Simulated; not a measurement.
# BH4 (doublet): B3LYP, wB97X-V, wB97M-V over a scan of the distance B1–H4 along a hydrogen transfer, cc-pVDZ, part 2 of 3

Gaussian basis; cc-pVDZ, all electrons in the functionals.

### Step 14. wB97X-V, 1.343 Å

Contents of in.yaml:

```yaml
crystal:
  periodic: [false, false, false]
  atoms:
    - {symbol: B, position_ang: [-0.177412, 0.000000, 0.000000]}
    - {symbol: H, position_ang: [-0.774145, 1.033571, 0.000000]}
    - {symbol: H, position_ang: [-0.774145, -1.033571, 0.000000]}
    - {symbol: H, position_ang: [1.165588, 0.000000, 0.000000]}
    - {symbol: H, position_ang: [2.285588, 0.000000, 0.000000]}
basis:
  gaussian: {orbitals: cc-pVDZ}
magnetization: {spin_polarized: true, initial_magnetization: 1}
hamiltonian: {xc: {name: wB97X-V}}
```

Run with:

```bash
> dft run in.yaml --threads 1 --pin off --events-out ev --progress --plain --max-ram 2816MiB --backend cpu
```

What it wrote:

```text
Functional definition: wB97X-V
  name "wB97X-V"
  cite "Mardirossian & Head-Gordon, Phys. Chem. Chem. Phys. 16, 9904 (2014) doi:10.1039/C3CP54374A"
  cite "Becke, J. Chem. Phys. 107, 8554 (1997) doi:10.1063/1.475007"
  cite "Vydrov & Van Voorhis, J. Chem. Phys. 133, 244103 (2010) doi:10.1063/1.3521275"
  parameter omega = 0.3/bohr
  parameter cx = 0.167
  parameter cx1 = 0.603
  parameter cx2 = 1.194
  parameter css0 = 0.556
  parameter css1 = -0.257
  parameter cos0 = 1.219
  parameter cos1 = -1.850
  parameter b = 6.0
  parameter c = 0.01
  exchange = spin_sum(e_x_unif_sr(omega)*poly(b97_u_x, 1 - cx, cx1, cx2)) + cx*exact_x_sr(omega) + exact_x_lr(omega)
  correlation = spin_sum(e_c_pw_same_spin*poly(b97_u_same, css0, css1))
      + integral(e_c_pw_opposite_spin*poly(b97_u_opposite, cos0, cos1)) + vv10(b, c)
386 factors; their error is unknown
126 factors; integrals over basis functions are off by at most 1.5e-5 eV
mean field evaluation 1: about -736.5052 eV, gradient 4.9e0 eV
mean field evaluation 2: about -736.7911 eV, gradient 1.7e0 eV
mean field evaluation 4: about -736.8516 eV, gradient 2.2e-1 eV
mean field evaluation 8: about -736.8411 eV, gradient 1.5e-2 eV
mean field evaluation 16: about -736.8411 eV, gradient 8.2e-6 eV
mean field -736.84111464 eV, -27.0784115140 hartree, gradient 8.2e-6 eV, S^2 0.756550; 0 other end points of the search recorded, 0 dependent functions left out
reference -736.84111406 eV, -27.0784114930 hartree; 5, 4 occupied and 29, 30 virtual orbitals, 386 factors
Total energy: -736.84111406 eV, -27.0784114930 hartree
```

Run time: 1.6 s. Hardware: 1 thread of AMD EPYC 7R13, shared host.

From the report: ⟨S²⟩ of the determinant 0.757 (pure doublet: 0.75).

From 1.194 Å: +1.3 kcal/mol.

### Step 15. wB97X-V, 1.418 Å

Contents of in.yaml:

```yaml
crystal:
  periodic: [false, false, false]
  atoms:
    - {symbol: B, position_ang: [-0.182505, 0.000000, 0.000000]}
    - {symbol: H, position_ang: [-0.779238, 1.033571, 0.000000]}
    - {symbol: H, position_ang: [-0.779238, -1.033571, 0.000000]}
    - {symbol: H, position_ang: [1.235495, 0.000000, 0.000000]}
    - {symbol: H, position_ang: [2.280495, 0.000000, 0.000000]}
basis:
  gaussian: {orbitals: cc-pVDZ}
magnetization: {spin_polarized: true, initial_magnetization: 1}
hamiltonian: {xc: {name: wB97X-V}}
```

Launched as before.

What it wrote:

```text
Functional definition: wB97X-V
  name "wB97X-V"
  cite "Mardirossian & Head-Gordon, Phys. Chem. Chem. Phys. 16, 9904 (2014) doi:10.1039/C3CP54374A"
  cite "Becke, J. Chem. Phys. 107, 8554 (1997) doi:10.1063/1.475007"
  cite "Vydrov & Van Voorhis, J. Chem. Phys. 133, 244103 (2010) doi:10.1063/1.3521275"
  parameter omega = 0.3/bohr
  parameter cx = 0.167
  parameter cx1 = 0.603
  parameter cx2 = 1.194
  parameter css0 = 0.556
  parameter css1 = -0.257
  parameter cos0 = 1.219
  parameter cos1 = -1.850
  parameter b = 6.0
  parameter c = 0.01
  exchange = spin_sum(e_x_unif_sr(omega)*poly(b97_u_x, 1 - cx, cx1, cx2)) + cx*exact_x_sr(omega) + exact_x_lr(omega)
  correlation = spin_sum(e_c_pw_same_spin*poly(b97_u_same, css0, css1))
      + integral(e_c_pw_opposite_spin*poly(b97_u_opposite, cos0, cos1)) + vv10(b, c)
386 factors; their error is unknown
126 factors; integrals over basis functions are off by at most 1.7e-5 eV
mean field evaluation 1: about -736.4723 eV, gradient 4.8e0 eV
mean field evaluation 2: about -736.7362 eV, gradient 1.6e0 eV
mean field evaluation 4: about -736.7872 eV, gradient 2.2e-1 eV
mean field evaluation 8: about -736.7769 eV, gradient 1.6e-2 eV
mean field -736.77686275 eV, -27.0760503009 hartree, gradient 4.9e-5 eV, S^2 0.758372; 0 other end points of the search recorded, 0 dependent functions left out
reference -736.77686217 eV, -27.0760502793 hartree; 5, 4 occupied and 29, 30 virtual orbitals, 386 factors
Total energy: -736.77686217 eV, -27.0760502793 hartree
```

Run time: 1.4 s. Hardware: 1 thread of AMD EPYC 7R13, shared host.

From the report: ⟨S²⟩ of the determinant 0.758 (pure doublet: 0.75).

From 1.194 Å: +2.8 kcal/mol.

### Step 16. wB97X-V, 1.493 Å

Contents of in.yaml:

```yaml
crystal:
  periodic: [false, false, false]
  atoms:
    - {symbol: B, position_ang: [-0.187598, 0.000000, 0.000000]}
    - {symbol: H, position_ang: [-0.784331, 1.033571, 0.000000]}
    - {symbol: H, position_ang: [-0.784331, -1.033571, 0.000000]}
    - {symbol: H, position_ang: [1.305402, 0.000000, 0.000000]}
    - {symbol: H, position_ang: [2.275402, 0.000000, 0.000000]}
basis:
  gaussian: {orbitals: cc-pVDZ}
magnetization: {spin_polarized: true, initial_magnetization: 1}
hamiltonian: {xc: {name: wB97X-V}}
```

Same command.

What it wrote:

```text
Functional definition: wB97X-V
  name "wB97X-V"
  cite "Mardirossian & Head-Gordon, Phys. Chem. Chem. Phys. 16, 9904 (2014) doi:10.1039/C3CP54374A"
  cite "Becke, J. Chem. Phys. 107, 8554 (1997) doi:10.1063/1.475007"
  cite "Vydrov & Van Voorhis, J. Chem. Phys. 133, 244103 (2010) doi:10.1063/1.3521275"
  parameter omega = 0.3/bohr
  parameter cx = 0.167
  parameter cx1 = 0.603
  parameter cx2 = 1.194
  parameter css0 = 0.556
  parameter css1 = -0.257
  parameter cos0 = 1.219
  parameter cos1 = -1.850
  parameter b = 6.0
  parameter c = 0.01
  exchange = spin_sum(e_x_unif_sr(omega)*poly(b97_u_x, 1 - cx, cx1, cx2)) + cx*exact_x_sr(omega) + exact_x_lr(omega)
  correlation = spin_sum(e_c_pw_same_spin*poly(b97_u_same, css0, css1))
      + integral(e_c_pw_opposite_spin*poly(b97_u_opposite, cos0, cos1)) + vv10(b, c)
386 factors; their error is unknown
126 factors; integrals over basis functions are off by at most 1.4e-5 eV
mean field evaluation 1: about -736.4628 eV, gradient 4.8e0 eV
mean field evaluation 2: about -736.7071 eV, gradient 1.5e0 eV
mean field evaluation 4: about -736.7480 eV, gradient 2.0e-1 eV
mean field evaluation 8: about -736.7376 eV, gradient 1.6e-2 eV
mean field evaluation 16: about -736.6004 eV, gradient 1.7e0 eV
mean field -736.73762739 eV, -27.0746084280 hartree, gradient 5.0e-5 eV, S^2 0.759103; 1 other end points of the search recorded, 0 dependent functions left out
reference -736.73762679 eV, -27.0746084057 hartree; 5, 4 occupied and 29, 30 virtual orbitals, 386 factors
Total energy: -736.73762679 eV, -27.0746084057 hartree
```

Wall time 1.7 s (1 thread of AMD EPYC 7R13, shared host).

From the report: ⟨S²⟩ of the determinant 0.759 (pure doublet: 0.75).

From 1.194 Å: +3.7 kcal/mol.

### Step 17. wB97X-V, 1.568 Å

Contents of in.yaml:

```yaml
crystal:
  periodic: [false, false, false]
  atoms:
    - {symbol: B, position_ang: [-0.192691, 0.000000, 0.000000]}
    - {symbol: H, position_ang: [-0.789424, 1.033571, 0.000000]}
    - {symbol: H, position_ang: [-0.789424, -1.033571, 0.000000]}
    - {symbol: H, position_ang: [1.375309, 0.000000, 0.000000]}
    - {symbol: H, position_ang: [2.270309, 0.000000, 0.000000]}
basis:
  gaussian: {orbitals: cc-pVDZ}
magnetization: {spin_polarized: true, initial_magnetization: 1}
hamiltonian: {xc: {name: wB97X-V}}
```

The command is unchanged.

What it wrote:

```text
Functional definition: wB97X-V
  name "wB97X-V"
  cite "Mardirossian & Head-Gordon, Phys. Chem. Chem. Phys. 16, 9904 (2014) doi:10.1039/C3CP54374A"
  cite "Becke, J. Chem. Phys. 107, 8554 (1997) doi:10.1063/1.475007"
  cite "Vydrov & Van Voorhis, J. Chem. Phys. 133, 244103 (2010) doi:10.1063/1.3521275"
  parameter omega = 0.3/bohr
  parameter cx = 0.167
  parameter cx1 = 0.603
  parameter cx2 = 1.194
  parameter css0 = 0.556
  parameter css1 = -0.257
  parameter cos0 = 1.219
  parameter cos1 = -1.850
  parameter b = 6.0
  parameter c = 0.01
  exchange = spin_sum(e_x_unif_sr(omega)*poly(b97_u_x, 1 - cx, cx1, cx2)) + cx*exact_x_sr(omega) + exact_x_lr(omega)
  correlation = spin_sum(e_c_pw_same_spin*poly(b97_u_same, css0, css1))
      + integral(e_c_pw_opposite_spin*poly(b97_u_opposite, cos0, cos1)) + vv10(b, c)
386 factors; their error is unknown
126 factors; integrals over basis functions are off by at most 1.5e-5 eV
mean field evaluation 1: about -736.4748 eV, gradient 4.7e0 eV
mean field evaluation 2: about -736.7072 eV, gradient 1.4e0 eV
mean field evaluation 4: about -736.7405 eV, gradient 1.6e-1 eV
mean field evaluation 8: about -736.7301 eV, gradient 1.4e-2 eV
mean field evaluation 16: about -736.6138 eV, gradient 1.7e0 eV
mean field -736.73008265 eV, -27.0743311636 hartree, gradient 4.1e-5 eV, S^2 0.758153; 1 other end points of the search recorded, 0 dependent functions left out
reference -736.73008201 eV, -27.0743311402 hartree; 5, 4 occupied and 29, 30 virtual orbitals, 386 factors
Total energy: -736.73008201 eV, -27.0743311402 hartree
```

Run time: 1.8 s. Hardware: 1 thread of AMD EPYC 7R13, shared host.

From the report: ⟨S²⟩ of the determinant 0.758 (pure doublet: 0.75).

From 1.194 Å: +3.9 kcal/mol.

### Step 18. wB97X-V, 1.643 Å

Contents of in.yaml:

```yaml
crystal:
  periodic: [false, false, false]
  atoms:
    - {symbol: B, position_ang: [-0.197784, 0.000000, 0.000000]}
    - {symbol: H, position_ang: [-0.794517, 1.033571, 0.000000]}
    - {symbol: H, position_ang: [-0.794517, -1.033571, 0.000000]}
    - {symbol: H, position_ang: [1.445216, 0.000000, 0.000000]}
    - {symbol: H, position_ang: [2.265216, 0.000000, 0.000000]}
basis:
  gaussian: {orbitals: cc-pVDZ}
magnetization: {spin_polarized: true, initial_magnetization: 1}
hamiltonian: {xc: {name: wB97X-V}}
```

The command is unchanged.

What it wrote:

```text
Functional definition: wB97X-V
  name "wB97X-V"
  cite "Mardirossian & Head-Gordon, Phys. Chem. Chem. Phys. 16, 9904 (2014) doi:10.1039/C3CP54374A"
  cite "Becke, J. Chem. Phys. 107, 8554 (1997) doi:10.1063/1.475007"
  cite "Vydrov & Van Voorhis, J. Chem. Phys. 133, 244103 (2010) doi:10.1063/1.3521275"
  parameter omega = 0.3/bohr
  parameter cx = 0.167
  parameter cx1 = 0.603
  parameter cx2 = 1.194
  parameter css0 = 0.556
  parameter css1 = -0.257
  parameter cos0 = 1.219
  parameter cos1 = -1.850
  parameter b = 6.0
  parameter c = 0.01
  exchange = spin_sum(e_x_unif_sr(omega)*poly(b97_u_x, 1 - cx, cx1, cx2)) + cx*exact_x_sr(omega) + exact_x_lr(omega)
  correlation = spin_sum(e_c_pw_same_spin*poly(b97_u_same, css0, css1))
      + integral(e_c_pw_opposite_spin*poly(b97_u_opposite, cos0, cos1)) + vv10(b, c)
386 factors; their error is unknown
126 factors; integrals over basis functions are off by at most 1.5e-5 eV
mean field evaluation 1: about -736.4784 eV, gradient 4.7e0 eV
mean field evaluation 2: about -736.7069 eV, gradient 1.4e0 eV
mean field evaluation 4: about -736.7367 eV, gradient 1.3e-1 eV
mean field evaluation 8: about -736.7260 eV, gradient 1.2e-2 eV
mean field evaluation 16: about -736.6252 eV, gradient 1.7e0 eV
mean field -736.72603673 eV, -27.0741824790 hartree, gradient 2.8e-5 eV, S^2 0.756164; 1 other end points of the search recorded, 0 dependent functions left out
reference -736.72603605 eV, -27.0741824540 hartree; 5, 4 occupied and 29, 30 virtual orbitals, 386 factors
Total energy: -736.72603605 eV, -27.0741824540 hartree
```

It took 2.3 s on 1 thread of AMD EPYC 7R13, shared host.

From the report: ⟨S²⟩ of the determinant 0.756 (pure doublet: 0.75).

From 1.194 Å: +4.0 kcal/mol.

### Step 19. wB97X-V, 1.718 Å

Contents of in.yaml:

```yaml
crystal:
  periodic: [false, false, false]
  atoms:
    - {symbol: B, position_ang: [-0.202877, 0.000000, 0.000000]}
    - {symbol: H, position_ang: [-0.799610, 1.033571, 0.000000]}
    - {symbol: H, position_ang: [-0.799610, -1.033571, 0.000000]}
    - {symbol: H, position_ang: [1.515123, 0.000000, 0.000000]}
    - {symbol: H, position_ang: [2.260123, 0.000000, 0.000000]}
basis:
  gaussian: {orbitals: cc-pVDZ}
magnetization: {spin_polarized: true, initial_magnetization: 1}
hamiltonian: {xc: {name: wB97X-V}}
```

Same command.

What it wrote:

```text
Functional definition: wB97X-V
  name "wB97X-V"
  cite "Mardirossian & Head-Gordon, Phys. Chem. Chem. Phys. 16, 9904 (2014) doi:10.1039/C3CP54374A"
  cite "Becke, J. Chem. Phys. 107, 8554 (1997) doi:10.1063/1.475007"
  cite "Vydrov & Van Voorhis, J. Chem. Phys. 133, 244103 (2010) doi:10.1063/1.3521275"
  parameter omega = 0.3/bohr
  parameter cx = 0.167
  parameter cx1 = 0.603
  parameter cx2 = 1.194
  parameter css0 = 0.556
  parameter css1 = -0.257
  parameter cos0 = 1.219
  parameter cos1 = -1.850
  parameter b = 6.0
  parameter c = 0.01
  exchange = spin_sum(e_x_unif_sr(omega)*poly(b97_u_x, 1 - cx, cx1, cx2)) + cx*exact_x_sr(omega) + exact_x_lr(omega)
  correlation = spin_sum(e_c_pw_same_spin*poly(b97_u_same, css0, css1))
      + integral(e_c_pw_opposite_spin*poly(b97_u_opposite, cos0, cos1)) + vv10(b, c)
386 factors; their error is unknown
126 factors; integrals over basis functions are off by at most 1.3e-5 eV
mean field evaluation 1: about -736.4122 eV, gradient 4.8e0 eV
mean field evaluation 2: about -736.6423 eV, gradient 1.3e0 eV
mean field evaluation 4: about -736.6713 eV, gradient 1.1e-1 eV
mean field evaluation 8: about -736.6602 eV, gradient 1.1e-2 eV
mean field evaluation 16: about -736.1417 eV, gradient 2.9e0 eV
mean field -736.66023034 eV, -27.0717641387 hartree, gradient 4.0e-5 eV, S^2 0.754230; 1 other end points of the search recorded, 0 dependent functions left out
reference -736.66022960 eV, -27.0717641117 hartree; 5, 4 occupied and 29, 30 virtual orbitals, 386 factors
Total energy: -736.66022960 eV, -27.0717641117 hartree
```

Run time: 2.3 s. Hardware: 1 thread of AMD EPYC 7R13, shared host.

From the report: ⟨S²⟩ of the determinant 0.754 (pure doublet: 0.75).

From 1.194 Å: +5.5 kcal/mol.

### Step 20. wB97M-V, 1.110 Å

Contents of in.yaml:

```yaml
crystal:
  periodic: [false, false, false]
  atoms:
    - {symbol: B, position_ang: [-0.161589, 0.000000, 0.000000]}
    - {symbol: H, position_ang: [-0.758322, 1.033571, 0.000000]}
    - {symbol: H, position_ang: [-0.758322, -1.033571, 0.000000]}
    - {symbol: H, position_ang: [0.948411, 0.000000, 0.000000]}
    - {symbol: H, position_ang: [2.301411, 0.000000, 0.000000]}
basis:
  gaussian: {orbitals: cc-pVDZ}
magnetization: {spin_polarized: true, initial_magnetization: 1}
hamiltonian: {xc: {name: wB97M-V}}
output: {orbitals: {seedname: orbitals}}
```

The command is unchanged.

What it wrote, cut to the lines that bear on the results:

```text
Functional definition: wB97M-V
  name "wB97M-V"
  cite "Mardirossian & Head-Gordon, J. Chem. Phys. 144, 214110 (2016) doi:10.1063/1.4952647"
  cite "Becke, J. Chem. Phys. 107, 8554 (1997) doi:10.1063/1.475007"
  cite "Vydrov & Van Voorhis, J. Chem. Phys. 133, 244103 (2010) doi:10.1063/1.3521275"
  # Of w^i u^j: cxij and so on, Table III.
[...]
  gx(w, u) = 1 - cx + cx01*u + cx10*w
[...]
      + integral(e_c_pw_mod_opposite_spin*gos(b97_w_opposite, b97_u_opposite)) + vv10(b, c)
386 factors; their error is unknown
126 factors; integrals over basis functions are off by at most 1.8e-5 eV
[...]
mean field -735.87480009 eV, -27.0429001094 hartree, gradient 7.1e-5 eV, S^2 0.751154; 0 other end points of the search recorded, 0 dependent functions left out
reference -735.87483249 eV, -27.0429013001 hartree; 5, 4 occupied and 29, 30 virtual orbitals, 386 factors
Total energy: -735.87483249 eV, -27.0429013001 hartree
```

Run time: 1.8 s. Hardware: 1 thread of AMD EPYC 7R13, shared host.

From the report: ⟨S²⟩ of the determinant 0.751 (pure doublet: 0.75).

### Step 21. wB97M-V, 1.194 Å

Contents of in.yaml:

```yaml
crystal:
  periodic: [false, false, false]
  atoms:
    - {symbol: B, position_ang: [-0.167257, 0.000000, 0.000000]}
    - {symbol: H, position_ang: [-0.763990, 1.033571, 0.000000]}
    - {symbol: H, position_ang: [-0.763990, -1.033571, 0.000000]}
    - {symbol: H, position_ang: [1.026208, 0.000000, 0.000000]}
    - {symbol: H, position_ang: [2.295743, 0.000000, 0.000000]}
basis:
  gaussian: {orbitals: cc-pVDZ}
magnetization: {spin_polarized: true, initial_magnetization: 1}
hamiltonian: {xc: {name: wB97M-V}}
output: {orbitals: {seedname: orbitals}}
```

The command is unchanged.

What it wrote, cut to the lines that bear on the results:

```text
Functional definition: wB97M-V
  name "wB97M-V"
  cite "Mardirossian & Head-Gordon, J. Chem. Phys. 144, 214110 (2016) doi:10.1063/1.4952647"
  cite "Becke, J. Chem. Phys. 107, 8554 (1997) doi:10.1063/1.475007"
  cite "Vydrov & Van Voorhis, J. Chem. Phys. 133, 244103 (2010) doi:10.1063/1.3521275"
  # Of w^i u^j: cxij and so on, Table III.
[...]
  gx(w, u) = 1 - cx + cx01*u + cx10*w
[...]
      + integral(e_c_pw_mod_opposite_spin*gos(b97_w_opposite, b97_u_opposite)) + vv10(b, c)
386 factors; their error is unknown
126 factors; integrals over basis functions are off by at most 1.7e-5 eV
[...]
mean field -736.00289195 eV, -27.0476073986 hartree, gradient 8.5e-5 eV, S^2 0.751781; 0 other end points of the search recorded, 0 dependent functions left out
reference -736.00292435 eV, -27.0476085890 hartree; 5, 4 occupied and 29, 30 virtual orbitals, 386 factors
Total energy: -736.00292435 eV, -27.0476085890 hartree
```

It took 1.5 s on 1 thread of AMD EPYC 7R13, shared host.

From the report: ⟨S²⟩ of the determinant 0.752 (pure doublet: 0.75).

### Step 22. wB97M-V, 1.268 Å

Contents of in.yaml:

```yaml
crystal:
  periodic: [false, false, false]
  atoms:
    - {symbol: B, position_ang: [-0.172318, 0.000000, 0.000000]}
    - {symbol: H, position_ang: [-0.769052, 1.033571, 0.000000]}
    - {symbol: H, position_ang: [-0.769052, -1.033571, 0.000000]}
    - {symbol: H, position_ang: [1.095682, 0.000000, 0.000000]}
    - {symbol: H, position_ang: [2.290682, 0.000000, 0.000000]}
basis:
  gaussian: {orbitals: cc-pVDZ}
magnetization: {spin_polarized: true, initial_magnetization: 1}
hamiltonian: {xc: {name: wB97M-V}}
output: {orbitals: {seedname: orbitals}}
```

Same command.

What it wrote, cut to the lines that bear on the results:

```text
Functional definition: wB97M-V
  name "wB97M-V"
  cite "Mardirossian & Head-Gordon, J. Chem. Phys. 144, 214110 (2016) doi:10.1063/1.4952647"
  cite "Becke, J. Chem. Phys. 107, 8554 (1997) doi:10.1063/1.475007"
  cite "Vydrov & Van Voorhis, J. Chem. Phys. 133, 244103 (2010) doi:10.1063/1.3521275"
  # Of w^i u^j: cxij and so on, Table III.
[...]
  gx(w, u) = 1 - cx + cx01*u + cx10*w
[...]
      + integral(e_c_pw_mod_opposite_spin*gos(b97_w_opposite, b97_u_opposite)) + vv10(b, c)
386 factors; their error is unknown
126 factors; integrals over basis functions are off by at most 1.6e-5 eV
[...]
mean field -735.99854531 eV, -27.0474476623 hartree, gradient 2.4e-5 eV, S^2 0.752632; 0 other end points of the search recorded, 0 dependent functions left out
reference -735.99857771 eV, -27.0474488531 hartree; 5, 4 occupied and 29, 30 virtual orbitals, 386 factors
Total energy: -735.99857771 eV, -27.0474488531 hartree
```

Run time: 1.4 s. Hardware: 1 thread of AMD EPYC 7R13, shared host.

From the report: ⟨S²⟩ of the determinant 0.753 (pure doublet: 0.75).

From 1.194 Å: +0.1 kcal/mol.

### Step 23. wB97M-V, 1.343 Å

Contents of in.yaml:

```yaml
crystal:
  periodic: [false, false, false]
  atoms:
    - {symbol: B, position_ang: [-0.177412, 0.000000, 0.000000]}
    - {symbol: H, position_ang: [-0.774145, 1.033571, 0.000000]}
    - {symbol: H, position_ang: [-0.774145, -1.033571, 0.000000]}
    - {symbol: H, position_ang: [1.165588, 0.000000, 0.000000]}
    - {symbol: H, position_ang: [2.285588, 0.000000, 0.000000]}
basis:
  gaussian: {orbitals: cc-pVDZ}
magnetization: {spin_polarized: true, initial_magnetization: 1}
hamiltonian: {xc: {name: wB97M-V}}
output: {orbitals: {seedname: orbitals}}
```

Launched as before.

What it wrote, cut to the lines that bear on the results:

```text
Functional definition: wB97M-V
  name "wB97M-V"
  cite "Mardirossian & Head-Gordon, J. Chem. Phys. 144, 214110 (2016) doi:10.1063/1.4952647"
  cite "Becke, J. Chem. Phys. 107, 8554 (1997) doi:10.1063/1.475007"
  cite "Vydrov & Van Voorhis, J. Chem. Phys. 133, 244103 (2010) doi:10.1063/1.3521275"
  # Of w^i u^j: cxij and so on, Table III.
[...]
  gx(w, u) = 1 - cx + cx01*u + cx10*w
[...]
      + integral(e_c_pw_mod_opposite_spin*gos(b97_w_opposite, b97_u_opposite)) + vv10(b, c)
386 factors; their error is unknown
126 factors; integrals over basis functions are off by at most 1.5e-5 eV
[...]
mean field -735.94277738 eV, -27.0453982286 hartree, gradient 8.2e-5 eV, S^2 0.753728; 0 other end points of the search recorded, 0 dependent functions left out
reference -735.94280980 eV, -27.0453994202 hartree; 5, 4 occupied and 29, 30 virtual orbitals, 386 factors
Total energy: -735.94280980 eV, -27.0453994202 hartree
```

It took 1.9 s on 1 thread of AMD EPYC 7R13, shared host.

From the report: ⟨S²⟩ of the determinant 0.754 (pure doublet: 0.75).

From 1.194 Å: +1.4 kcal/mol.

(Part 2 of 3 ends here.)
